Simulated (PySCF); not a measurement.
# C2H2 (acetylene): PBE/STO-3G

Aim: the vertical ionisation energy of C2H2 (acetylene) at PBE/STO-3G, from 2 runs. The job is set up through a Python script.

Program for the calculation: PySCF 2.14.0.

9 further runs of the same task are left out: 3 that didn't finish, 6 set aside as unsound or not needed.

**Measured values to compare with.**

From NIST CCCBDB, for the gas: vertical ionisation energy 11.49 eV.

The runs below are set against these values where they give the same quantity.

### 1 Starting point

C2H2: 4 atoms, total charge 0, spin state singlet. As SMILES, `C#C`. Geometry: relaxed at PBE0-D4/def2-TZVP.

Bond lengths: C1–C2 1.197 Å, C1–H3 1.065 Å, C2–H4 1.065 Å. Angles: C1–C2–H4 180.0°, C2–C1–H3 180.0°.

### 2 A single-point energy at PBE/STO-3G

input.xyz reads:

```xyz
4
C2H2
C      0.155500    -0.542100     0.200400
C     -0.155500     0.542100    -0.200400
H      0.432200    -1.506500     0.556900
H     -0.432200     1.506500    -0.556900
```

calc.py reads:

```python
from pyscf import gto, dft

molecule = gto.M(
    atom='input.xyz',
    verbose=3,
    max_memory=1860,
    basis='sto-3g',
    spin=0,
)

mf = dft.RKS(molecule)
mf.xc = 'pbe'
mf.grids.level = 5
mf.conv_tol = 1e-10
mf.kernel()
if not mf.converged:
    mf = mf.newton().run(mf.mo_coeff, mf.mo_occ)

e_tot = mf.e_tot
print(f'total energy: {e_tot:.8f} hartree')
```

Command:

```sh
$ OMP_NUM_THREADS=1 python calc.py
```

Log:

```text
converged SCF energy = -76.2513882482575
total energy: -76.25138825 hartree
```

Run time: 1.1 s. Hardware: 1 thread of Arm Neoverse V2, shared host; peak memory 0.17 GiB.

### 3 The doublet cation, same level

job.py reads:

```python
from pyscf import gto, dft

mol = gto.Mole()
mol.atom = '''
C    0.155500  -0.542100   0.200400
C   -0.155500   0.542100  -0.200400
H    0.432200  -1.506500   0.556900
H   -0.432200   1.506500  -0.556900
'''
mol.verbose = 3
mol.charge = 1
mol.spin = 1
mol.basis = 'sto-3g'
mol.max_memory = 1860
mol.build()

mf = dft.UKS(mol)
mf.xc = 'pbe'
mf.conv_tol = 1e-10
mf.grids.level = 5
mf.kernel()
if not mf.converged:
    mf = mf.newton().run(mf.mo_coeff, mf.mo_occ)

etot = mf.e_tot
print(f'total energy: {etot:.8f} hartree')
```

Command:

```sh
$ OMP_NUM_THREADS=1 python job.py
```

Log:

```text
converged SCF energy = -75.8559210811766  <S^2> = 0.75112361  2S+1 = 2.0011233
total energy: -75.85592108 hartree
```

Wall time 1.6 s (1 thread of Arm Neoverse V2, shared host); peak memory 0.18 GiB.

### 4 Results

At PBE/STO-3G:

```
                                          quantity         value
                        singlet C2H2: total energy  -76.25139 Eh
                       singlet C2H2: dipole moment        0.00 D
                         singlet C2H2: HOMO energy      -5.27 eV
                         singlet C2H2: LUMO energy       3.62 eV
                       singlet C2H2: HOMO–LUMO gap       8.88 eV
                      doublet cation: total energy  -75.85592 Eh
doublet cation: HOMO energy (highest over α and β)     -16.62 eV
 doublet cation: LUMO energy (lowest over α and β)     -16.07 eV
                              doublet cation: ⟨S²⟩         0.751
vertical ionisation energy (to the doublet cation)     10.761 eV
```

The vertical ionisation energy comes to 10.76 eV (1038 kJ/mol). The negative HOMO energy of the first species, 5.27 eV, lies 5.50 eV below that difference. The measured vertical value is 11.49 eV (NIST CCCBDB): this level is 0.73 eV (6 %) too low. In a minimal basis such a difference can be off by several eV, whatever the method. Mulliken charges (singlet C2H2) run from -0.12 on C1 to +0.12 on H3.
